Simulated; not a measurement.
Zinc-blende CuCl

Computed with r²SCAN (plane waves, PAW).

Run with plane-wave cutoff 600 eV, 12×12×12 k mesh, finite displacements, no spin polarisation, scalar-relativistic PAW data made under PBE.

Cell: measured lattice: a = b = c = 5.414 Å, α = β = γ = 90.00°.

For zinc-blende CuCl, the electronic dielectric constant ε∞ is 4.44. The Born effective charge (magnitude) is 1.07 e, the static dielectric constant is 7.73 and the TO(Γ) frequency is 137 cm⁻¹. The zone-centre LO phonon frequency comes out as 181 cm⁻¹.

Measured, for comparison: high-frequency dielectric constant 3.61 (room temperature, copied from a table, unchecked, long-wavelength limit of the electronic terms of a dispersion formula fitted to measured refractive indices over 0.43-2.5 um; lattice terms left out; as tabulated in Feldman and Horowitz (1969), doi:10.1364/josa.59.001406). Computed (rounded) less measured: high-frequency dielectric constant not scored (unchecked).

Note: the cell isn't this level's own, so it is under some stress, which shifts stiffness and frequencies.

It cost roughly 18 core-minutes of CPU time.
